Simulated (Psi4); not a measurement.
# B3LYP/cc-pVTZ run of ClF (chlorine monofluoride)

Aim: the vertical singlet–triplet gap of ClF (chlorine monofluoride) at B3LYP/cc-pVTZ, from 2 runs. 

Program for the calculation: Psi4 1.11.

2 further runs of the same task are left out: 1 that didn't finish, 1 set aside as unsound or not needed.

**What was measured.**

NIST CCCBDB quotes, for the gas: dipole moment 0.88 D.

The results are compared with them further down.

### 1 The system as given

The species is ClF (2 atoms), meant as a singlet with charge 0. As SMILES, `FCl`. The shape is that of a PBE0-D4/def2-TZVP optimisation.

Bond lengths: F1–Cl2 1.620 Å.

### 2 Energy and gradient at B3LYP/cc-pVTZ

clf.xyz

```xyz
2
ClF
F      0.000000     0.000000     0.031290
Cl     0.000000     0.000000     1.650960
```

run.py

```python
import psi4

psi4.set_memory(1600000000)
psi4.set_num_threads(1)
psi4.set_output_file('psi4.out', False)

with open('clf.xyz') as f:
    atoms = ''.join(f.readlines()[2:])
m = psi4.geometry('0 1\n' + atoms + 'symmetry c1')

options = {'puream': True, 'e_convergence': 1e-09, 'd_convergence': 1e-08, 'scf_type': 'pk', 'dft_radial_points': 99, 'dft_spherical_points': 590}
psi4.set_options(options)

energy_value = psi4.gradient("b3lyp/cc-pVTZ", molecule=m)
print('gradient / Eh bohr^-1')
print(energy_value.np.round(6))
```

Command:

```sh
$ python run.py
```

psi4.out:

```text
[...]
  Running in c1 symmetry.
[...]
  Nuclear repulsion =   49.988030421326577
[...]
  Multiplicity = 1
[...]
  Nalpha       = 13
  Nbeta        = 13
[...]
    Number of basis functions: 64
[...]
   @RKS iter   1:  -560.00870312356665   -1.17628e-01   4.53991e-03 ADIIS/DIIS
[...]
   @RKS iter   9:  -560.03106891349614   -3.06954e-12   3.61981e-09 DIIS
[...]
    Orbital Energies [Eh]
    ---------------------
    Doubly Occupied:
       1A   -101.643735     2A    -24.736549     3A     -9.543569
       4A     -7.312962     5A     -7.294876     6A     -7.294876
       7A     -1.249371     8A     -0.837431     9A     -0.542520
      10A     -0.493598    11A     -0.493598    12A     -0.333203
      13A     -0.333203
[...]
  @RKS Final Energy:  -560.03106891349614
   => Energetics <=
    Nuclear Repulsion Energy =             49.9880304213265774
    One-Electron Energy =                -873.6216051755063745
    Two-Electron Energy =                 294.7647441315014589
    DFT Exchange-Correlation Energy =     -31.1622382908177542
    Empirical Dispersion Energy =           0.0000000000000000
    VV10 Nonlocal Energy =                  0.0000000000000000
    Total Energy =                       -560.0310689134961422
[...]
 Multipole Moments:
 ------------------------------------------------------------------------------------
     Multipole            Electronic (a.u.)      Nuclear  (a.u.)        Total (a.u.)
 ------------------------------------------------------------------------------------
 L = 1.  Multiply by 2.5417464519 to convert [e a0] to [Debye]
 Dipole X            :          0.0000000            0.0000000            0.0000000
 Dipole Y            :          0.0000000            0.0000000            0.0000000
 Dipole Z            :         -0.1106946            0.4680760            0.3573814
 Magnitude           :                                                    0.3573814
[...]
  -Total Gradient:
     Atom            X                  Y                   Z
    ------   -----------------  -----------------  -----------------
       1       -0.000000000000     0.000000000000     0.016063122668
       2        0.000000000000     0.000000000000    -0.016060346007
[...]
```

The script printed:

```text
gradient / Eh bohr^-1
[[-0.        0.        0.016063]
 [ 0.        0.       -0.01606 ]]
```

It took 12 s on 1 thread of AMD EPYC 7R43 (Zen 3), shared host; peak memory 0.62 GiB.

### 3 The triplet at the same level

clf.dat

```
memory 1600 MB

molecule molecule1 {
  0 3
  F      0.00000000     0.00000000     0.05912953
  Cl     0.00000000     0.00000000     3.11986224
  units au
  symmetry c1
  no_reorient
  no_com
}

set globals {
  basis cc-pVTZ
  reference uks
  puream true
  e_convergence 1e-09
  d_convergence 1e-08
  scf_type pk
  dft_radial_points 99
  dft_spherical_points 590
  maxiter 100
}

E, wfn = gradient("b3lyp", return_wfn=True)
```

Command:

```sh
$ psi4 clf.dat clf.out -n 1
```

clf.out:

```text
[...]
  Running in c1 symmetry.
[...]
  Nuclear repulsion =   49.988030480453162
[...]
  Multiplicity = 3
[...]
  Nalpha       = 14
  Nbeta        = 12
[...]
    Number of basis functions: 64
[...]
   @UKS iter   1:  -559.87174437006740    1.93311e-02   5.82182e-03 ADIIS/DIIS
[...]
   @UKS iter  12:  -559.91379888456879   -2.50111e-12   1.19572e-09 DIIS
[...]
   @S^2 Observed:                2.005250602E+00
[...]
    Orbital Energies [Eh]
    ---------------------
    Alpha Occupied:
       1A   -101.652855     2A    -24.715834     3A     -9.552196
       4A     -7.318966     5A     -7.315889     6A     -7.300738
       7A     -1.256017     8A     -0.872773     9A     -0.568898
      10A     -0.520313    11A     -0.490666    12A     -0.384337
      13A     -0.344164    14A     -0.215499
    Alpha Virtual:
      15A      0.294336    16A      0.296140    17A      0.312596
      18A      0.366799    19A      0.383987    20A      0.386115
      21A      0.400177    22A      0.428867    23A      0.555209
      24A      0.771567    25A      0.782605    26A      0.796691
[...]
  @UKS Final Energy:  -559.91379888456879
   => Energetics <=
    Nuclear Repulsion Energy =             49.9880304804531619
    One-Electron Energy =                -873.5822096042562634
    Two-Electron Energy =                 294.8647472820910025
    DFT Exchange-Correlation Energy =     -31.1843670428567172
    Empirical Dispersion Energy =           0.0000000000000000
    VV10 Nonlocal Energy =                  0.0000000000000000
    Total Energy =                       -559.9137988845687914
[...]
 Multipole Moments:
 ------------------------------------------------------------------------------------
     Multipole            Electronic (a.u.)      Nuclear  (a.u.)        Total (a.u.)
 ------------------------------------------------------------------------------------
 L = 1.  Multiply by 2.5417464519 to convert [e a0] to [Debye]
 Dipole X            :          0.0000000            0.0000000            0.0000000
 Dipole Y            :          0.0000000            0.0000000            0.0000000
 Dipole Z            :        -53.2479766           53.5698238            0.3218472
 Magnitude           :                                                    0.3218472
[...]
  -Total Gradient:
     Atom            X                  Y                   Z
    ------   -----------------  -----------------  -----------------
       1       -0.000000000000     0.000000000000     0.164269994820
       2        0.000000000000     0.000000000000    -0.164266692149
[...]
```

It took 16 s on 1 thread of AMD EPYC 7R43 (Zen 3), shared host; peak memory 0.62 GiB.

### 4 Summary of results

Level: B3LYP/cc-pVTZ.

| quantity | value |
| --- | --- |
| singlet: total energy | -560.03107 Eh |
| singlet: dipole moment | 0.91 D |
| singlet: HOMO energy | -9.07 eV |
| singlet: LUMO energy | -3.15 eV |
| singlet: HOMO–LUMO gap | 5.92 eV |
| singlet: largest force on an atom | 0.826 eV/Å |
| triplet: total energy | -559.91380 Eh |
| triplet: dipole moment | 0.82 D |
| triplet: HOMO energy (highest over α and β) | -5.86 eV |
| triplet: ⟨S²⟩ | 2.005 |
| triplet: largest force on an atom | 8.447 eV/Å |
| vertical energy of the triplet above the singlet | 3.191 eV |

In words: At this shape the triplet lies 3.19 eV (308 kJ/mol) above the singlet. The largest force (singlet) is 0.83 eV/Å: the shape isn't a stationary point for this species at this level. At B3LYP/cc-pVTZ: The measured dipole moment is 0.88 D (NIST CCCBDB); the computed value is 0.03 D (3 %) too high.
